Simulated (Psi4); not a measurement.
**A workflow on LiCl (SMILES [Li][Cl])**

Wanted: a geometry optimisation (SVWN-RPA/6-31G**), then the harmonic vibrations, then the energy (MP2/cc-pVTZ) of LiCl. 

The results are computed with Psi4 1.11.

**What was measured.**

From Huber and Herzberg, Constants of Diatomic Molecules, for the gas: bond length 2.02067 Å; harmonic wavenumber 643.31 cm⁻¹.

The runs below are set against these values where they give the same quantity.

### Step 1. The molecule

LiCl: 2 atoms, total charge 0, spin state singlet. SMILES: `[Li][Cl]`. The shape comes from a force field and isn't a relaxed structure. The run starts from this shape.

Bond lengths: Li1–Cl2 2.289 Å.

### Step 2. A structure relaxation at SVWN-RPA/6-31G(d,p) (density fitting, Cartesian functions) (run 1)

Input file calc.in:

```
memory 1.6 GB

molecule molecule1 {
  Li
  Cl 1 2.289382
  symmetry c1
}

set reference rks
set geom_maxiter 60

e, wfn = optimize('svwn/6-31G**', return_wfn=True)
```

The run is started by

```
$ psi4 -n 1 calc.in calc.out
```

calc.out:

```text
[...]
  Running in c1 symmetry.
[...]
  Nuclear repulsion =   11.788350630943199
[...]
  Multiplicity = 1
[...]
  Nalpha       = 10
  Nbeta        = 10
[...]
    Number of basis functions: 34
[...]
   @DF-RKS iter   1:  -466.44601962842103   -1.84741e-01   1.08672e-02 DIIS/ADIIS
[...]
   @DF-RKS iter   6:  -466.54761596027004   -1.13687e-13   9.46952e-10 DIIS
[...]
    Orbital Energies [Eh]
    ---------------------
    Doubly Occupied:
       1A   -100.242742     2A     -9.064374     3A     -6.918600
       4A     -6.917229     5A     -6.917229     6A     -1.887780
       7A     -0.657653     8A     -0.255298     9A     -0.231327
      10A     -0.231327
[...]
  @DF-RKS Final Energy:  -466.54761596027004
   => Energetics <=
    Nuclear Repulsion Energy =             13.2379745679198724
    One-Electron Energy =                -673.1773213357192844
    Two-Electron Energy =                 222.3190849816084551
    DFT Exchange-Correlation Energy =     -28.9273541740790847
    Empirical Dispersion Energy =           0.0000000000000000
    VV10 Nonlocal Energy =                  0.0000000000000000
    Total Energy =                       -466.5476159602700363
[...]
 Multipole Moments:
 ------------------------------------------------------------------------------------
     Multipole            Electronic (a.u.)      Nuclear  (a.u.)        Total (a.u.)
 ------------------------------------------------------------------------------------
 L = 1.  Multiply by 2.5417464519 to convert [e a0] to [Debye]
 Dipole X            :         -0.0000000            0.0000000           -0.0000000
 Dipole Y            :         -0.0000000            0.0000000           -0.0000000
 Dipole Z            :         -4.0191060            1.3181861           -2.7009199
 Magnitude           :                                                    2.7009199
[...]
  -Total Gradient:
     Atom            X                  Y                   Z
    ------   -----------------  -----------------  -----------------
       1        0.000000000000     0.000000000000     0.000034457791
       2       -0.000000000000     0.000000000000    -0.000125132222
[...]
    Final optimized geometry and variables:
    Molecular point group: c1
    Full point group: C_inf_v
    Geometry (in Angstrom), charge = 0, multiplicity = 1:
    LI
    CL            1    2.038683
    Psi4 run time: 0:00:03.07
[...]
```

On the terminal:

```text
Optimizer: Optimization complete!
```

Wall time 3.9 s (1 thread of Intel Xeon 6975P-C (Granite Rapids), shared host); peak memory 0.23 GiB.

Step by step:

| step | energy from the first frame kept (eV) | largest force (eV/Å) |
| --- | --- | --- |
| 0 | 0.0000 | 1.3762 |
| 1 | -0.1714 | 0.6464 |
| 2 | -0.1913 | 0.4504 |
| 3 | -0.2012 | 0.0669 |
| 4 | -0.2013 | 0.0414 |
| 5 | -0.2014 | 0.0247 |
| 6 | -0.2014 | 0.0064 |

After the run. Bond lengths: Li1–Cl2 2.039 Å.

### Step 3. The harmonic vibrations at SVWN-RPA/6-31G(d,p) (density fitting, Cartesian functions) (run 2)

Input file clli.in:

```
memory 1600 mb

molecule {
  0 1
  Li     0.811367    -0.314621     0.402464
  Cl    -0.923941     0.305164    -0.469776
}

set t 600.0
set rotational_symmetry_number 1

E = freq("svwn/6-31G**")
print_variables()
```

The run is started by

```
$ psi4 -n 1 clli.in clli.out
```

clli.out:

```text
[...]
  Running in c2v symmetry.
[...]
  Nuclear repulsion =   13.237974089458810
[...]
  Multiplicity = 1
[...]
  Nalpha       = 10
  Nbeta        = 10
[...]
    Number of basis functions: 34
[...]
   @DF-RKS iter   1:  -466.45183682958304   -1.72282e-01   1.83846e-02 DIIS/ADIIS
[...]
  -Total Gradient:
     Atom            X                  Y                   Z
    ------   -----------------  -----------------  -----------------
       1        0.000000000000    -0.000000000000    -0.000034467424
       2       -0.000000000000     0.000000000000     0.000125141836
[...]
   @DF-RKS iter   9:  -466.54761596089605   -3.97904e-13   7.06138e-10 DIIS
[...]
    Orbital Energies [Eh]
    ---------------------
    Doubly Occupied:
       1A1  -100.242742     2A1    -9.064374     3A1    -6.918600
       1B1    -6.917229     1B2    -6.917229     4A1    -1.887780
       5A1    -0.657653     6A1    -0.255298     2B1    -0.231327
       2B2    -0.231327
[...]
  @DF-RKS Final Energy:  -466.54761596089605
   => Energetics <=
    Nuclear Repulsion Energy =             13.2379740894588096
    One-Electron Energy =                -673.1773199804520118
    Two-Electron Energy =                 222.3190840615550314
    DFT Exchange-Correlation Energy =     -28.9273541314578999
    Empirical Dispersion Energy =           0.0000000000000000
    VV10 Nonlocal Energy =                  0.0000000000000000
    Total Energy =                       -466.5476159608960529
[...]
 Multipole Moments:
 ------------------------------------------------------------------------------------
     Multipole            Electronic (a.u.)      Nuclear  (a.u.)        Total (a.u.)
 ------------------------------------------------------------------------------------
 L = 1.  Multiply by 2.5417464519 to convert [e a0] to [Debye]
 Dipole X            :          0.0000000           -0.0000000           -0.0000000
 Dipole Y            :          0.0000000            0.0000000            0.0000000
 Dipole Z            :          4.0191061           -1.3181861            2.7009200
 Magnitude           :                                                    2.7009200
[...]
  ==> Harmonic Vibrational Analysis <==
[...]
  Freq [cm^-1]                 635.2580
[...]
  IR activ [km/mol]            103.1834
[...]
  Total E_0, Enthalpy at 0 [K]                                                         -466.54616874 [Eh]
[...]
  Total H, Enthalpy at  600.00 [K]                                                     -466.53871161 [Eh]
[...]
  Total G, Gibbs energy at  600.00 [K]                                                 -466.59286826 [Eh]
[...]
```

Wall time 3 s (1 thread of Intel Xeon 6975P-C (Granite Rapids), shared host); peak memory 0.23 GiB.

### Step 4. The energy at MP2/cc-pVTZ (density fitting, density fitting for correlation) (run 3)

Input file input.in:

```
memory 1.6 GB

molecule {
  0 1
  Li     1.53326142    -0.59454752     0.76054674
  Cl    -1.74599545     0.57667638    -0.88774798
  units bohr
}

set {
  freeze_core true
}

e_tot = energy("mp2/cc-pVTZ")
```

The run is started by

```
$ psi4 -i input.in -o input.out -n 1
```

input.out:

```text
[...]
  Running in c2v symmetry.
[...]
  Nuclear repulsion =   13.237974070506972
[...]
  Multiplicity = 1
[...]
  Nalpha       = 10
  Nbeta        = 10
[...]
    Number of basis functions: 64
[...]
   @DF-RHF iter   1:  -467.00525461318801   -4.68236e-01   7.77144e-03 DIIS/ADIIS
[...]
   @DF-RHF iter  10:  -467.05116504171667   -8.52651e-13   2.17880e-09 DIIS
[...]
    Orbital Energies [Eh]
    ---------------------
    Doubly Occupied:
       1A1  -104.726534     2A1   -10.452649     3A1    -7.918807
       1B2    -7.918562     1B1    -7.918562     4A1    -2.482335
       5A1    -0.970167     6A1    -0.405391     2B2    -0.377578
       2B1    -0.377578
[...]
  @DF-RHF Final Energy:  -467.05116504171667
   => Energetics <=
    Nuclear Repulsion Energy =             13.2379740705069722
    One-Electron Energy =                -673.4819495764127169
    Two-Electron Energy =                 193.1928104641890798
    Total Energy =                       -467.0511650417166720
[...]
 Multipole Moments:
 ------------------------------------------------------------------------------------
     Multipole            Electronic (a.u.)      Nuclear  (a.u.)        Total (a.u.)
 ------------------------------------------------------------------------------------
 L = 1.  Multiply by 2.5417464519 to convert [e a0] to [Debye]
 Dipole X            :          0.0000000           -0.0000000           -0.0000000
 Dipole Y            :          0.0000000            0.0000000            0.0000000
 Dipole Z            :          4.1800191           -1.3181861            2.8618329
 Magnitude           :                                                    2.8618329
[...]
```

It took 1.8 s on 1 thread of Intel Xeon 6975P-C (Granite Rapids), shared host; peak memory 0.3 GiB.

### Step 5. Summary of results

| quantity | value |
| --- | --- |
| run 1, SVWN-RPA/6-31G**: total energy at the end | -466.54762 Eh |
| run 1, SVWN-RPA/6-31G**: dipole moment | 6.87 D |
| run 1, SVWN-RPA/6-31G**: HOMO energy | -6.29 eV |
| run 1, SVWN-RPA/6-31G**: LUMO energy | -2.13 eV |
| run 1, SVWN-RPA/6-31G**: HOMO–LUMO gap | 4.16 eV |
| run 1, SVWN-RPA/6-31G**: bond length | 2.039 Å |
| run 2, SVWN-RPA/6-31G**: harmonic wavenumber | 635 cm⁻¹ |
| run 2, SVWN-RPA/6-31G**: zero-point energy | 3.8 kJ/mol |
| run 2, SVWN-RPA/6-31G**: ideal-gas entropy at 600 K (symmetry number 1 as used) | 56.6 cal/(mol K) |
| run 3, MP2/cc-pVTZ: total energy | -467.25259 Eh |
| run 3, MP2/cc-pVTZ: HOMO energy (Hartree–Fock orbitals) | -10.27 eV |
| run 3, MP2/cc-pVTZ: LUMO energy (Hartree–Fock orbitals) | -0.29 eV |
| run 3, MP2/cc-pVTZ: HOMO–LUMO gap (Hartree–Fock orbitals) | 9.99 eV |
| run 3, MP2/cc-pVTZ: correlation energy (6 core orbitals frozen) | -201.4 mEh |

The optimisation (run 1, SVWN-RPA/6-31G**) took 7 steps and changed the energy by -0.201 eV. The one mode (run 2, SVWN-RPA/6-31G**) is real, so the shape is a minimum at this level. At SVWN-RPA/6-31G**: The measured harmonic wavenumber is 643 cm⁻¹ (Huber and Herzberg, Constants of Diatomic Molecules); the computed value is 8 cm⁻¹ (1.3 %) too low.
